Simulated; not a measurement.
A CCSD(T) single point on C$_{4}$H$_{2}$N$_{2}$ (`N#C/C=C/C#N`).

```yaml
crystal:
  periodic: [false, false, false]
  atoms:
    - {symbol: N, position_ang: [1.244644, -2.464722, 1.128191]}
    - {symbol: C, position_ang: [0.953785, -1.434258, 0.703746]}
    - {symbol: C, position_ang: [0.623500, -0.156991, 0.183231]}
    - {symbol: C, position_ang: [-0.623589, 0.157086, -0.182937]}
    - {symbol: C, position_ang: [-0.953820, 1.434284, -0.703651]}
    - {symbol: N, position_ang: [-1.244396, 2.464416, -1.129098]}
    - {symbol: H, position_ang: [1.432490, 0.559726, 0.094357]}
    - {symbol: H, position_ang: [-1.432625, -0.559550, -0.093830]}
basis:
  gaussian: {orbitals: def2-TZVPP}
correlation: {method: ccsd_t}
output: {orbitals: {seedname: orbitals}}
```

```sh
$ dft run in.yaml --threads 4 --pin off --events-out ev --progress --plain --max-ram 10444MiB
```

Log, shortened:

```
Functional definition: HF
  name "HF"
  cite "Fock, Z. Phys. 61, 126 (1930) doi:10.1007/BF01340294"
  parent pbe
  exchange = exact_x
  correlation = 0
1327 factors; integrals over basis functions are off by at most 7.9e-4 eV
mean field evaluation 1: about -7113.2570 eV, gradient 4.1e1 eV
mean field evaluation 2: about -7113.6778 eV, gradient 4.2e1 eV
mean field evaluation 4: about -7118.0848 eV, gradient 5.5e0 eV
mean field evaluation 8: about -7118.2082 eV, gradient 3.3e-1 eV
mean field -7118.20873096 eV, -261.5893459675 hartree, gradient 3.2e-6 eV, S^2 0.000000; 0 other end points of the search recorded, 0 dependent functions left out; unrestricted orbitals would lower it
6 core orbitals not correlated: weight in the atoms' cores, before any rotation towards them, 1.000 or more for the frozen orbitals, at most 0.000 for the correlated occupied ones
reference -7118.20873096 eV, -261.5893459675 hartree; 14, 14 occupied and 194, 194 virtual orbitals, 1327 factors
second order -26.55306971 eV of doubles, -0.00000000 eV of singles
cycle   1  -25.72095139 eV  change    8.3e-1 eV  update   1.4e-1
cycle   2  -26.57754447 eV  change   -8.6e-1 eV  update   4.5e-2
cycle   3  -26.76796544 eV  change   -1.9e-1 eV  update   2.0e-2
cycle   4  -26.76784084 eV  change    1.2e-4 eV  update   6.6e-3
cycle   5  -26.77214119 eV  change   -4.3e-3 eV  update   2.6e-3
cycle   6  -26.77442540 eV  change   -2.3e-3 eV  update   7.0e-4
cycle   7  -26.77440992 eV  change    1.5e-5 eV  update   3.0e-4
cycle   8  -26.77438909 eV  change    2.1e-5 eV  update   1.2e-4
cycle   9  -26.77440758 eV  change   -1.8e-5 eV  update   5.3e-5
cycle  10  -26.77438888 eV  change    1.9e-5 eV  update   2.2e-5
cycle  11  -26.77435567 eV  change    3.3e-5 eV  update   7.6e-6
perturbative correction -1.47363407 eV, -0.0541550533 hartree
Total energy: -7146.45672070 eV, -262.6274404435 hartree
```

It took 85 s on 4 threads of an Arm Neoverse V1 on a shared host, with 3.3 GiB of host memory at the peak.

Correlation energy per correlated electron: -1.009 eV. T1 diagnostic: 0.0139.
